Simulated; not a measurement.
Ag2O:
```yaml
crystal:
  lattice:
    - [4.81205, 0.00000, 0.00000]
    - [0.00000, 4.81205, 0.00000]
    - [0.00000, 0.00000, 4.81205]
  atoms:
    - { symbol: Ag, position: [0.25000, 0.25000, 0.75000] }
    - { symbol: Ag, position: [0.25000, 0.75000, 0.25000] }
    - { symbol: Ag, position: [0.75000, 0.75000, 0.75000] }
    - { symbol: Ag, position: [0.75000, 0.25000, 0.25000] }
    - { symbol: O, position: [0.00000, 0.00000, 0.00000] }
    - { symbol: O, position: [0.50000, 0.50000, 0.50000] }
```

Relaxed with PBE. Special points in fractions of this cell's reciprocal vectors: Γ (0.000, 0.000, 0.000); X (0.000, 0.500, 0.000); M (0.500, 0.500, 0.000); R (0.500, 0.500, 0.500).

Task: List the band energies nearest the Fermi level at these points for DFT-PBE with spin–orbit coupling with PAW potentials.

Result: In eV from the Fermi level; about four levels below and three above (degenerate sets whole), none deeper than 8.9 eV; points with the same levels are listed once.

```tsv
k	below	above
Γ	-0.15 -0.15 -0.15 -0.15 -0.13 -0.13	0.05 0.05 2.12 2.12 2.12 2.12
X	-0.51 -0.51 -0.51 -0.51	1.92 1.92 1.92 1.92
M	-0.83 -0.83 -0.83 -0.83	2.02 2.02 2.02 2.02
R	-0.79 -0.79 -0.79 -0.79 -0.59 -0.59	2.50 2.50 2.68 2.68 2.68 2.68
```

Space group Pn-3m. Symmetry was held in the PBE relaxation; of distortions, only those at the zone centre were tested. The run is not spin-polarised. The measured gap is 1.20 eV (photoconductivity; temperature not stated; as given in Jiangang He, Cesare Franchini, Journal of Physics Condensed Matter (2017), arXiv:1706.08159), which this level misses.

Potentials: the later of the program's two PAW sets.
